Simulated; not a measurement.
# NH (triplet): PBE, BLYP, r2SCAN, B97M-V, PBE0, B3LYP over vertical spin and charge gaps, def2-QZVPP

How well do these functionals follow the top wave-function level for NH (triplet) over vertical spin and charge gaps?

The runs use an electronic-structure code, Gaussian basis; def2-QZVPP, all electrons in the functionals.

The runs, in order: PBE, BLYP, r2SCAN, B97M-V, PBE0, B3LYP, at charge 0, triplet; charge 0, singlet; charge 0, quintet; charge 1, doublet; charge 1, quartet.

2 further runs of the same task are left out: 2 set aside as unsound or not needed.

### 1 The system

The geometry is a PBE0/def2-TZVP stationary point (not a proven minimum).

2 atoms, charge 0, spin multiplicity 3.

Atoms are counted from 1 here; the program's logs count them from 0.

Bond lengths: N1–H2 1.040 Å.

Coordinates:

```xyz
2
HN
N     0.0000    0.0000    0.0000
H     0.0000    0.0000    1.0397
```

No dispersion term is added; B97M-V holds VV10 nonlocal correlation. B3LYP takes the VWN-RPA correlation.

The geometry shown and the zero of energy belong to the point charge 0, triplet. The yardstick, UCCSD(T), and other wave-function levels (R restricted, U unrestricted, valence and pair active spaces) come from earlier runs.

### 2 PBE, charge 0, triplet

in.yaml

```yaml
crystal:
  periodic: [false, false, false]
  atoms:
    - {symbol: N, position_ang: [0.000000, 0.000000, 0.000000]}
    - {symbol: H, position_ang: [0.000000, 0.000000, 1.039652]}
basis:
  gaussian: {orbitals: "def2-QZVPP.json"}
magnetization: {spin_polarized: true, initial_magnetization: 2}
hamiltonian: {xc: {name: PBE}}
output: {orbitals: {seedname: orbitals}}
```

The run is started by

```
$ dft run in.yaml --threads 1 --pin off --events-out ev --progress --plain --max-ram 2393MiB
```

Output:

```text
Functional definition: PBE
  name "PBE"
  cite "Perdew, Burke & Ernzerhof, Phys. Rev. Lett. 77, 3865 (1996) doi:10.1103/PhysRevLett.77.3865"
  parent pbe
  parameter kappa = 0.804
  parameter beta = 0.06672455060314922
  exchange = pbe_x(kappa = kappa, mu = beta*pi^2/3)
  correlation = pbe_c(beta = beta)
237 factors; their error is unknown
mean field evaluation 1: about -1499.9809 eV, gradient 1.9e1 eV
mean field evaluation 2: about -1498.7409 eV, gradient 2.4e1 eV
mean field evaluation 4: about -1501.4144 eV, gradient 3.1e-1 eV
mean field evaluation 8: about -1501.4128 eV, gradient 1.1e-3 eV
mean field -1501.41283881 eV, -55.1759041321 hartree, gradient 3.2e-5 eV, S^2 2.005010; 0 other end points of the search recorded, 0 dependent functions left out
reference -1501.41286685 eV, -55.1759051625 hartree; 5, 3 occupied and 82, 84 virtual orbitals, 237 factors
Total energy: -1501.41286685 eV, -55.1759051625 hartree
```

Run time: 0.51 s. Hardware: 1 thread of Arm Neoverse V2, shared host.

From the report: ⟨S²⟩ of the determinant 2.005 (pure triplet: 2.00).

### 3 PBE, charge 0, singlet

Edit in.yaml of step 2 so:

```diff
@@ -7,3 +7,3 @@
   gaussian: {orbitals: "def2-QZVPP.json"}
-magnetization: {spin_polarized: true, initial_magnetization: 2}
+magnetization: {spin_polarized: true, initial_magnetization: 0}
 hamiltonian: {xc: {name: PBE}}
```

Same command.

Output, cut to the lines that bear on the results:

```text
Functional definition: PBE
  name "PBE"
  cite "Perdew, Burke & Ernzerhof, Phys. Rev. Lett. 77, 3865 (1996) doi:10.1103/PhysRevLett.77.3865"
  parent pbe
[...]
237 factors; their error is unknown
[...]
mean field -1500.85545008 eV, -55.1554204742 hartree, gradient 5.1e-6 eV, S^2 1.003679; 4 other end points of the search recorded, 0 dependent functions left out
reference -1500.85547702 eV, -55.1554214640 hartree; 4, 4 occupied and 83, 83 virtual orbitals, 237 factors
Total energy: -1500.85547702 eV, -55.1554214640 hartree
```

Run time: 2.4 s. Hardware: 1 thread of Arm Neoverse V2, shared host.

From the report: ⟨S²⟩ of the determinant 1.004 (pure singlet: 0.00). The determinant is far from a pure spin state, so its energy mixes those of several spin states (harmless only where they are near-degenerate, as at dissociation).

From charge 0, triplet: +0.557 eV.

### 4 PBE, charge 0, quintet

Edit in.yaml of step 3 so:

```diff
@@ -7,3 +7,3 @@
   gaussian: {orbitals: "def2-QZVPP.json"}
-magnetization: {spin_polarized: true, initial_magnetization: 0}
+magnetization: {spin_polarized: true, initial_magnetization: 4}
 hamiltonian: {xc: {name: PBE}}
```

Launched as before.

Output, cut to the lines that bear on the results:

```text
Functional definition: PBE
  name "PBE"
  cite "Perdew, Burke & Ernzerhof, Phys. Rev. Lett. 77, 3865 (1996) doi:10.1103/PhysRevLett.77.3865"
  parent pbe
[...]
237 factors; their error is unknown
[...]
mean field -1492.55764538 eV, -54.8504817756 hartree, gradient 1.3e-5 eV, S^2 6.001198; 0 other end points of the search recorded, 0 dependent functions left out
reference -1492.55767263 eV, -54.8504827774 hartree; 6, 2 occupied and 81, 85 virtual orbitals, 237 factors
Total energy: -1492.55767263 eV, -54.8504827774 hartree
```

Wall time 0.51 s (1 thread of Arm Neoverse V2, shared host).

From the report: ⟨S²⟩ of the determinant 6.001 (pure quintet: 6.00).

From charge 0, triplet: +8.855 eV.

### 5 PBE, charge 1, doublet

Edit in.yaml of step 4 so:

```diff
@@ -7,3 +7,4 @@
   gaussian: {orbitals: "def2-QZVPP.json"}
-magnetization: {spin_polarized: true, initial_magnetization: 4}
+total_charge: 1
+magnetization: {spin_polarized: true, initial_magnetization: 1}
 hamiltonian: {xc: {name: PBE}}
```

Launched as before.

Output, cut to the lines that bear on the results:

```text
Functional definition: PBE
  name "PBE"
  cite "Perdew, Burke & Ernzerhof, Phys. Rev. Lett. 77, 3865 (1996) doi:10.1103/PhysRevLett.77.3865"
  parent pbe
[...]
237 factors; their error is unknown
[...]
mean field -1487.73238677 eV, -54.6731567924 hartree, gradient 1.8e-5 eV, S^2 1.104154; 4 other end points of the search recorded, 0 dependent functions left out
reference -1487.73240670 eV, -54.6731575249 hartree; 4, 3 occupied and 83, 84 virtual orbitals, 237 factors
Total energy: -1487.73240670 eV, -54.6731575249 hartree
```

Wall time 1.4 s (1 thread of Arm Neoverse V2, shared host).

From the report: ⟨S²⟩ of the determinant 1.104 (pure doublet: 0.75).

From charge 0, triplet: +13.680 eV.

### 6 PBE, charge 1, quartet

Edit in.yaml of step 5 so:

```diff
@@ -8,3 +8,3 @@
 total_charge: 1
-magnetization: {spin_polarized: true, initial_magnetization: 1}
+magnetization: {spin_polarized: true, initial_magnetization: 3}
 hamiltonian: {xc: {name: PBE}}
```

The command is unchanged.

Output, cut to the lines that bear on the results:

```text
Functional definition: PBE
  name "PBE"
  cite "Perdew, Burke & Ernzerhof, Phys. Rev. Lett. 77, 3865 (1996) doi:10.1103/PhysRevLett.77.3865"
  parent pbe
[...]
237 factors; their error is unknown
[...]
mean field -1487.61460287 eV, -54.6688283143 hartree, gradient 1.3e-5 eV, S^2 3.751294; 0 other end points of the search recorded, 0 dependent functions left out
reference -1487.61462604 eV, -54.6688291655 hartree; 5, 2 occupied and 82, 85 virtual orbitals, 237 factors
Total energy: -1487.61462604 eV, -54.6688291655 hartree
```

Wall time 0.48 s (1 thread of Arm Neoverse V2, shared host).

From the report: ⟨S²⟩ of the determinant 3.751 (pure quartet: 3.75).

From charge 0, triplet: +13.798 eV.

### 7 BLYP, charge 0, triplet

in.yaml

```yaml
crystal:
  periodic: [false, false, false]
  atoms:
    - {symbol: N, position_ang: [0.000000, 0.000000, 0.000000]}
    - {symbol: H, position_ang: [0.000000, 0.000000, 1.039652]}
basis:
  gaussian: {orbitals: "def2-QZVPP.json"}
magnetization: {spin_polarized: true, initial_magnetization: 2}
hamiltonian: {xc: {name: BLYP}}
```

Same command.

Output, cut to the lines that bear on the results:

```text
Functional definition: BLYP
  name "BLYP"
  cite "Becke, Phys. Rev. A 38, 3098 (1988) doi:10.1103/PhysRevA.38.3098"
  cite "Lee, Yang & Parr, Phys. Rev. B 37, 785 (1988) doi:10.1103/PhysRevB.37.785"
[...]
237 factors; their error is unknown
[...]
mean field -1502.96577084 eV, -55.2329733315 hartree, gradient 3.9e-5 eV, S^2 2.004726; 0 other end points of the search recorded, 0 dependent functions left out
reference -1502.96599510 eV, -55.2329815728 hartree; 5, 3 occupied and 82, 84 virtual orbitals, 237 factors
Total energy: -1502.96599510 eV, -55.2329815728 hartree
```

Wall time 0.51 s (1 thread of Arm Neoverse V2, shared host).

From the report: ⟨S²⟩ of the determinant 2.005 (pure triplet: 2.00).

### 8 BLYP, charge 0, singlet

Edit in.yaml of step 7 so:

```diff
@@ -7,3 +7,3 @@
   gaussian: {orbitals: "def2-QZVPP.json"}
-magnetization: {spin_polarized: true, initial_magnetization: 2}
+magnetization: {spin_polarized: true, initial_magnetization: 0}
 hamiltonian: {xc: {name: BLYP}}
```

Launched as before.

Output, cut to the lines that bear on the results:

```text
Functional definition: BLYP
  name "BLYP"
  cite "Becke, Phys. Rev. A 38, 3098 (1988) doi:10.1103/PhysRevA.38.3098"
  cite "Lee, Yang & Parr, Phys. Rev. B 37, 785 (1988) doi:10.1103/PhysRevB.37.785"
[...]
237 factors; their error is unknown
[...]
mean field -1502.47193316 eV, -55.2148251316 hartree, gradient 4.8e-6 eV, S^2 1.003085; 4 other end points of the search recorded, 0 dependent functions left out
reference -1502.47215587 eV, -55.2148333162 hartree; 4, 4 occupied and 83, 83 virtual orbitals, 237 factors
Total energy: -1502.47215587 eV, -55.2148333162 hartree
```

Wall time 2.2 s (1 thread of Arm Neoverse V2, shared host).

From the report: ⟨S²⟩ of the determinant 1.003 (pure singlet: 0.00). The determinant is far from a pure spin state, so its energy mixes those of several spin states (harmless only where they are near-degenerate, as at dissociation).

From charge 0, triplet: +0.494 eV.

### 9 BLYP, charge 0, quintet

Edit in.yaml of step 8 so:

```diff
@@ -7,3 +7,3 @@
   gaussian: {orbitals: "def2-QZVPP.json"}
-magnetization: {spin_polarized: true, initial_magnetization: 0}
+magnetization: {spin_polarized: true, initial_magnetization: 4}
 hamiltonian: {xc: {name: BLYP}}
```

The command is unchanged.

Output, cut to the lines that bear on the results:

```text
Functional definition: BLYP
  name "BLYP"
  cite "Becke, Phys. Rev. A 38, 3098 (1988) doi:10.1103/PhysRevA.38.3098"
  cite "Lee, Yang & Parr, Phys. Rev. B 37, 785 (1988) doi:10.1103/PhysRevB.37.785"
[...]
237 factors; their error is unknown
[...]
mean field -1493.88425519 eV, -54.8992337873 hartree, gradient 1.4e-5 eV, S^2 6.001534; 0 other end points of the search recorded, 0 dependent functions left out
reference -1493.88448191 eV, -54.8992421188 hartree; 6, 2 occupied and 81, 85 virtual orbitals, 237 factors
Total energy: -1493.88448191 eV, -54.8992421188 hartree
```

Run time: 0.48 s. Hardware: 1 thread of Arm Neoverse V2, shared host.

From the report: ⟨S²⟩ of the determinant 6.002 (pure quintet: 6.00).

From charge 0, triplet: +9.082 eV.

### 10 BLYP, charge 1, doublet

Edit in.yaml of step 9 so:

```diff
@@ -7,3 +7,4 @@
   gaussian: {orbitals: "def2-QZVPP.json"}
-magnetization: {spin_polarized: true, initial_magnetization: 4}
+total_charge: 1
+magnetization: {spin_polarized: true, initial_magnetization: 1}
 hamiltonian: {xc: {name: BLYP}}
```

Same command.

Output, cut to the lines that bear on the results:

```text
Functional definition: BLYP
  name "BLYP"
  cite "Becke, Phys. Rev. A 38, 3098 (1988) doi:10.1103/PhysRevA.38.3098"
  cite "Lee, Yang & Parr, Phys. Rev. B 37, 785 (1988) doi:10.1103/PhysRevB.37.785"
[...]
237 factors; their error is unknown
[...]
mean field -1489.44845629 eV, -54.7362211844 hartree, gradient 1.6e-5 eV, S^2 1.017428; 6 other end points of the search recorded, 0 dependent functions left out
reference -1489.44861809 eV, -54.7362271302 hartree; 4, 3 occupied and 83, 84 virtual orbitals, 237 factors
Total energy: -1489.44861809 eV, -54.7362271302 hartree
```

Run time: 1.6 s. Hardware: 1 thread of Arm Neoverse V2, shared host.

From the report: ⟨S²⟩ of the determinant 1.017 (pure doublet: 0.75).

From charge 0, triplet: +13.517 eV.

### 11 BLYP, charge 1, quartet

Edit in.yaml of step 10 so:

```diff
@@ -8,3 +8,3 @@
 total_charge: 1
-magnetization: {spin_polarized: true, initial_magnetization: 1}
+magnetization: {spin_polarized: true, initial_magnetization: 3}
 hamiltonian: {xc: {name: BLYP}}
```

The command is unchanged.

Output, cut to the lines that bear on the results:

```text
Functional definition: BLYP
  name "BLYP"
  cite "Becke, Phys. Rev. A 38, 3098 (1988) doi:10.1103/PhysRevA.38.3098"
  cite "Lee, Yang & Parr, Phys. Rev. B 37, 785 (1988) doi:10.1103/PhysRevB.37.785"
[...]
237 factors; their error is unknown
[...]
mean field -1489.04032149 eV, -54.7212225068 hartree, gradient 1.0e-5 eV, S^2 3.751439; 0 other end points of the search recorded, 0 dependent functions left out
reference -1489.04048744 eV, -54.7212286055 hartree; 5, 2 occupied and 82, 85 virtual orbitals, 237 factors
Total energy: -1489.04048744 eV, -54.7212286055 hartree
```

It took 0.51 s on 1 thread of Arm Neoverse V2, shared host.

From the report: ⟨S²⟩ of the determinant 3.751 (pure quartet: 3.75).

From charge 0, triplet: +13.926 eV.

### 12 r2SCAN, charge 0, triplet

in.yaml

```yaml
crystal:
  periodic: [false, false, false]
  atoms:
    - {symbol: N, position_ang: [0.000000, 0.000000, 0.000000]}
    - {symbol: H, position_ang: [0.000000, 0.000000, 1.039652]}
basis:
  gaussian: {orbitals: "def2-QZVPP.json"}
magnetization: {spin_polarized: true, initial_magnetization: 2}
hamiltonian: {xc: {name: r2SCAN}}
```

Launched as before.

Output, cut to the lines that bear on the results:

```text
Functional definition: r2SCAN
  name "r2SCAN"
  cite "Furness, Kaplan, Ning, Perdew & Sun, J. Phys. Chem. Lett. 11, 8208 (2020) doi:10.1021/acs.jpclett.0c02405"
  cite "Furness, Kaplan, Ning, Perdew & Sun, J. Phys. Chem. Lett. 11, 9248 (2020) doi:10.1021/acs.jpclett.0c03077"
  parent r2scan
[...]
237 factors; their error is unknown
[...]
mean field -1502.55060403 eV, -55.2177162328 hartree, gradient 5.7e-5 eV, S^2 2.008966; 0 other end points of the search recorded, 0 dependent functions left out
reference -1502.55061243 eV, -55.2177165414 hartree; 5, 3 occupied and 82, 84 virtual orbitals, 237 factors
Total energy: -1502.55061243 eV, -55.2177165414 hartree
```

It took 1.1 s on 1 thread of Arm Neoverse V2, shared host.

From the report: ⟨S²⟩ of the determinant 2.009 (pure triplet: 2.00).

### 13 r2SCAN, charge 0, singlet

Edit in.yaml of step 12 so:

```diff
@@ -7,3 +7,3 @@
   gaussian: {orbitals: "def2-QZVPP.json"}
-magnetization: {spin_polarized: true, initial_magnetization: 2}
+magnetization: {spin_polarized: true, initial_magnetization: 0}
 hamiltonian: {xc: {name: r2SCAN}}
```

The command is unchanged.

Output, cut to the lines that bear on the results:

```text
Functional definition: r2SCAN
  name "r2SCAN"
  cite "Furness, Kaplan, Ning, Perdew & Sun, J. Phys. Chem. Lett. 11, 8208 (2020) doi:10.1021/acs.jpclett.0c02405"
  cite "Furness, Kaplan, Ning, Perdew & Sun, J. Phys. Chem. Lett. 11, 9248 (2020) doi:10.1021/acs.jpclett.0c03077"
  parent r2scan
[...]
237 factors; their error is unknown
[...]
mean field -1502.05814798 eV, -55.1996188066 hartree, gradient 2.7e-5 eV, S^2 1.007438; 4 other end points of the search recorded, 0 dependent functions left out
reference -1502.05815596 eV, -55.1996191001 hartree; 4, 4 occupied and 83, 83 virtual orbitals, 237 factors
Total energy: -1502.05815596 eV, -55.1996191001 hartree
```

It took 4.8 s on 1 thread of Arm Neoverse V2, shared host.

From the report: ⟨S²⟩ of the determinant 1.007 (pure singlet: 0.00). The determinant is far from a pure spin state, so its energy mixes those of several spin states (harmless only where they are near-degenerate, as at dissociation).

From charge 0, triplet: +0.492 eV.

### 14 r2SCAN, charge 0, quintet

Edit in.yaml of step 13 so:

```diff
@@ -7,3 +7,3 @@
   gaussian: {orbitals: "def2-QZVPP.json"}
-magnetization: {spin_polarized: true, initial_magnetization: 0}
+magnetization: {spin_polarized: true, initial_magnetization: 4}
 hamiltonian: {xc: {name: r2SCAN}}
```

Same command.

Output, cut to the lines that bear on the results:

```text
Functional definition: r2SCAN
  name "r2SCAN"
  cite "Furness, Kaplan, Ning, Perdew & Sun, J. Phys. Chem. Lett. 11, 8208 (2020) doi:10.1021/acs.jpclett.0c02405"
  cite "Furness, Kaplan, Ning, Perdew & Sun, J. Phys. Chem. Lett. 11, 9248 (2020) doi:10.1021/acs.jpclett.0c03077"
  parent r2scan
[...]
237 factors; their error is unknown
[...]
mean field -1493.90298399 eV, -54.8999220576 hartree, gradient 1.4e-5 eV, S^2 6.002843; 0 other end points of the search recorded, 0 dependent functions left out
reference -1493.90299266 eV, -54.8999223764 hartree; 6, 2 occupied and 81, 85 virtual orbitals, 237 factors
Total energy: -1493.90299266 eV, -54.8999223764 hartree
```

It took 1 s on 1 thread of Arm Neoverse V2, shared host.

From the report: ⟨S²⟩ of the determinant 6.003 (pure quintet: 6.00).

From charge 0, triplet: +8.648 eV.

### 15 r2SCAN, charge 1, doublet

Edit in.yaml of step 14 so:

```diff
@@ -7,3 +7,4 @@
   gaussian: {orbitals: "def2-QZVPP.json"}
-magnetization: {spin_polarized: true, initial_magnetization: 4}
+total_charge: 1
+magnetization: {spin_polarized: true, initial_magnetization: 1}
 hamiltonian: {xc: {name: r2SCAN}}
```

The command is unchanged.

Output, cut to the lines that bear on the results:

```text
Functional definition: r2SCAN
  name "r2SCAN"
  cite "Furness, Kaplan, Ning, Perdew & Sun, J. Phys. Chem. Lett. 11, 8208 (2020) doi:10.1021/acs.jpclett.0c02405"
  cite "Furness, Kaplan, Ning, Perdew & Sun, J. Phys. Chem. Lett. 11, 9248 (2020) doi:10.1021/acs.jpclett.0c03077"
  parent r2scan
[...]
237 factors; their error is unknown
[...]
mean field -1488.88169978 eV, -54.7153932668 hartree, gradient 3.4e-5 eV, S^2 1.243944; 3 other end points of the search recorded, 0 dependent functions left out
reference -1488.88170585 eV, -54.7153934898 hartree; 4, 3 occupied and 83, 84 virtual orbitals, 237 factors
Total energy: -1488.88170585 eV, -54.7153934898 hartree
```

It took 2.4 s on 1 thread of Arm Neoverse V2, shared host.

From the report: ⟨S²⟩ of the determinant 1.244 (pure doublet: 0.75).

From charge 0, triplet: +13.669 eV.

### 16 r2SCAN, charge 1, quartet

Edit in.yaml of step 15 so:

```diff
@@ -8,3 +8,3 @@
 total_charge: 1
-magnetization: {spin_polarized: true, initial_magnetization: 1}
+magnetization: {spin_polarized: true, initial_magnetization: 3}
 hamiltonian: {xc: {name: r2SCAN}}
```

Same command.

Output, cut to the lines that bear on the results:

```text
Functional definition: r2SCAN
  name "r2SCAN"
  cite "Furness, Kaplan, Ning, Perdew & Sun, J. Phys. Chem. Lett. 11, 8208 (2020) doi:10.1021/acs.jpclett.0c02405"
  cite "Furness, Kaplan, Ning, Perdew & Sun, J. Phys. Chem. Lett. 11, 9248 (2020) doi:10.1021/acs.jpclett.0c03077"
  parent r2scan
[...]
237 factors; their error is unknown
[...]
mean field -1489.08325802 eV, -54.7228003954 hartree, gradient 3.8e-5 eV, S^2 3.752493; 0 other end points of the search recorded, 0 dependent functions left out
reference -1489.08326494 eV, -54.7228006496 hartree; 5, 2 occupied and 82, 85 virtual orbitals, 237 factors
Total energy: -1489.08326494 eV, -54.7228006496 hartree
```

Run time: 0.96 s. Hardware: 1 thread of Arm Neoverse V2, shared host.

From the report: ⟨S²⟩ of the determinant 3.752 (pure quartet: 3.75).

From charge 0, triplet: +13.467 eV.

### 17 B97M-V, charge 0, triplet

in.yaml

```yaml
crystal:
  periodic: [false, false, false]
  atoms:
    - {symbol: N, position_ang: [0.000000, 0.000000, 0.000000]}
    - {symbol: H, position_ang: [0.000000, 0.000000, 1.039652]}
basis:
  gaussian: {orbitals: "def2-QZVPP.json"}
magnetization: {spin_polarized: true, initial_magnetization: 2}
hamiltonian: {xc: {name: B97M-V}}
```

The command is unchanged.

Output, cut to the lines that bear on the results:

```text
Functional definition: B97M-V
  name "B97M-V"
  cite "Mardirossian & Head-Gordon, J. Chem. Phys. 142, 074111 (2015) doi:10.1063/1.4907719"
  cite "Becke, J. Chem. Phys. 107, 8554 (1997) doi:10.1063/1.475007"
  cite "Vydrov & Van Voorhis, J. Chem. Phys. 133, 244103 (2010) doi:10.1063/1.3521275"
  # Of w^i u^j: cxij and so on, Table III.
[...]
  gx(w, u) = cx00 + cx01*u + cx02*u^2 + (cx10 + cx11*u)*w
[...]
  gos(w, u) = cos00 + cos01*u + cos03*u^3 + cos10*w + cos32*w^3*u^2
[...]
      + integral(e_c_pw_mod_opposite_spin*gos(b97_w_opposite, b97_u_opposite)) + vv10(b, c)
237 factors; their error is unknown
[...]
mean field -1503.01328798 eV, -55.2347195542 hartree, gradient 6.7e-6 eV, S^2 2.010036; 0 other end points of the search recorded, 0 dependent functions left out
reference -1503.01332440 eV, -55.2347208926 hartree; 5, 3 occupied and 82, 84 virtual orbitals, 237 factors
Total energy: -1503.01332440 eV, -55.2347208926 hartree
```

Wall time 1.7 s (1 thread of Arm Neoverse V2, shared host).

From the report: ⟨S²⟩ of the determinant 2.010 (pure triplet: 2.00).

### 18 B97M-V, charge 0, singlet

Edit in.yaml of step 17 so:

```diff
@@ -7,3 +7,3 @@
   gaussian: {orbitals: "def2-QZVPP.json"}
-magnetization: {spin_polarized: true, initial_magnetization: 2}
+magnetization: {spin_polarized: true, initial_magnetization: 0}
 hamiltonian: {xc: {name: B97M-V}}
```

Same command.

Output, cut to the lines that bear on the results:

```text
Functional definition: B97M-V
  name "B97M-V"
  cite "Mardirossian & Head-Gordon, J. Chem. Phys. 142, 074111 (2015) doi:10.1063/1.4907719"
  cite "Becke, J. Chem. Phys. 107, 8554 (1997) doi:10.1063/1.475007"
  cite "Vydrov & Van Voorhis, J. Chem. Phys. 133, 244103 (2010) doi:10.1063/1.3521275"
  # Of w^i u^j: cxij and so on, Table III.
[...]
  gx(w, u) = cx00 + cx01*u + cx02*u^2 + (cx10 + cx11*u)*w
[...]
  gos(w, u) = cos00 + cos01*u + cos03*u^3 + cos10*w + cos32*w^3*u^2
[...]
      + integral(e_c_pw_mod_opposite_spin*gos(b97_w_opposite, b97_u_opposite)) + vv10(b, c)
237 factors; their error is unknown
[...]
mean field -1502.35508817 eV, -55.2105311572 hartree, gradient 7.1e-5 eV, S^2 1.004810; 4 other end points of the search recorded, 0 dependent functions left out
reference -1502.35512328 eV, -55.2105324476 hartree; 4, 4 occupied and 83, 83 virtual orbitals, 237 factors
Total energy: -1502.35512328 eV, -55.2105324476 hartree
```

It took 7.5 s on 1 thread of Arm Neoverse V2, shared host.

From the report: ⟨S²⟩ of the determinant 1.005 (pure singlet: 0.00). The determinant is far from a pure spin state, so its energy mixes those of several spin states (harmless only where they are near-degenerate, as at dissociation).

From charge 0, triplet: +0.658 eV.

(Continued in part 2 of 2.)
